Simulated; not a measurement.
# The cluster Cu₂Se: reading failed and doubtful runs

3 inputs were typed for the cluster Cu₂Se. Each is run as it stands; the log then has to tell whether the result can be used.

Program: an electronic-structure code, Gaussian basis. Level of theory: the settings change from run to run. These are calculated values, not measurements.

## (1) The molecule

An earlier PBE0-D4 in a triple-zeta def2 set relaxation fixed the geometry.

3 atoms, charge 0, spin multiplicity 1.

Atoms are counted from 1 here; the program's logs count them from 0.

Bond lengths: Cu1–Se3 2.225 Å, Cu2–Se3 2.225 Å. Angles: Cu1–Se3–Cu2 72.1°.

Coordinates:

```xyz
3
charge 0, multiplicity 1
Cu    0.7984   -0.5823   -1.0481
Cu   -0.6263    1.2934    0.0985
Se   -0.1720   -0.7112    0.9497
```

## (2) Attempt 1

Contents of in.yaml:

```yaml
crystal:
  periodic: [false, false, false]
  atoms:
    - {symbol: Cu, position_ang: [0.771412, -0.600534, -1.041440]}
    - {symbol: Cu, position_ang: [-0.584948, 1.307981, 0.131848]}
    - {symbol: Se, position_ang: [-0.208071, -0.717366, 0.953797]}
basis:
  gaussian: {orbitals: STO-3G, fitting: {mean_field: cc-pVTZ-jkfit}}
hamiltonian: {xc: {name: r2SCAN0}, dispersion: d4}
scf: {omitted_lower_state_checks: [starts]}
```

The run is started by

```sh
dft run in.yaml --threads 4 --pin off --events-out ev --progress --plain --max-ram 3916MiB
```

The log of the run:

```text
Functional definition: r2SCAN0
  name "r2SCAN0"
  cite "Bursch, Neugebauer, Ehlert & Grimme, J. Chem. Phys. 156, 134105 (2022) doi:10.1063/5.0086040"
  cite "Furness, Kaplan, Ning, Perdew & Sun, J. Phys. Chem. Lett. 11, 8208 (2020) doi:10.1021/acs.jpclett.0c02405"
  cite "Furness, Kaplan, Ning, Perdew & Sun, J. Phys. Chem. Lett. 11, 9248 (2020) doi:10.1021/acs.jpclett.0c03077"
  parent r2scan
  parameter a = 0.25
  parameter k0 = 0.174
  parameter k1 = 0.065
  parameter a1 = 4.9479
  exchange = (1 - a)*r2scan_x(k0 = k0, k1 = k1, a1 = a1) + a*exact_x
  correlation = r2scan_c
these checks for a lower state are left out or cut short: starts
Error: <dir> the basis set cc-pVTZ-JKFIT has no functions for Cu
```

Wall time 0.35 s (4 threads of AMD EPYC 7R43, shared host).

What is wrong: The program refused the input. The fitting set named has no entry for an element of this molecule. Cure: leave the fitting key out, or name a set that covers all elements and suits the basis. Its coordinates are also moved off the relaxed structure.

## (3) Attempt 2

Contents of in.yaml:

```yaml
crystal:
  periodic: [false, false, false]
  atoms:
    - {symbol: Cu, position_ang: [0.798363, -0.582256, -1.048132]}
    - {symbol: Cu, position_ang: [-0.626330, 1.293448, 0.098456]}
    - {symbol: Se, position_ang: [-0.172033, -0.711193, 0.949676]}
basis:
  gaussian: {orbitals: aug-cc-pVDZ, nuclear_model: gaussian}
total_charge: -1
magnetization: {spin_polarized: true, initial_magnetization: 2}
hamiltonian: {xc: {name: B3LYP5}}
scf: {omitted_lower_state_checks: [starts]}
```

The command is unchanged.

The log of the run:

```text
Error: a molecule whose nuclei and cores have a total charge of 92 cannot have a net charge of -1 together with 2 unpaired electrons
```

It took 0.05 s on 4 threads of AMD EPYC 7R43, shared host.

**Diagnosis.** The program refused the input. The number of unpaired electrons doesn't fit the electron count. Cure: make charge and initial_magnetization agree: an even electron count takes an even number of unpaired electrons.

## (4) Attempt 3

Contents of in.yaml:

```yaml
crystal:
  periodic: [false, false, false]
  atoms:
    - {symbol: Cu, position_ang: [0.798363, -0.582256, -1.048132]}
    - {symbol: Cu, position_ang: [-0.626330, 1.293448, 0.098456]}
    - {symbol: Se, position_ang: [-0.172033, -0.711193, 0.949676]}
basis:
  gaussian: {orbitals: LANL2DZ, nuclear_model: gaussian}
hamiltonian: {xc: {name: wPBEh}}
output: {forces: true}
```

Same command.

The log of the run:

```text
Error: <dir> can't be read: No such file or directory (os error 2)
```

It took 0.05 s on 4 threads of AMD EPYC 7R43, shared host.

What is wrong: Nothing was computed: the input was turned down at the start. The line that matters: «<dir> can't be read: No such file or directory (os error 2)» The basis set isn't in the library under that name. Remedy: name a listed orbital basis.

## (5) Summary

```tsv
attempt	level	ended	cause	time
1	r2SCAN0/STO-3G	refused	the fitting set named has no entry for an element of this molecule	0.35 s
2	B3LYP5/aug-cc-pVDZ	refused	the number of unpaired electrons doesn't fit the electron count	0.05 s
3	wPBEh/LANL2DZ	refused	the basis set isn't in the library under that name	0.05 s
```

3 refused. A refusal costs next to no computing time.
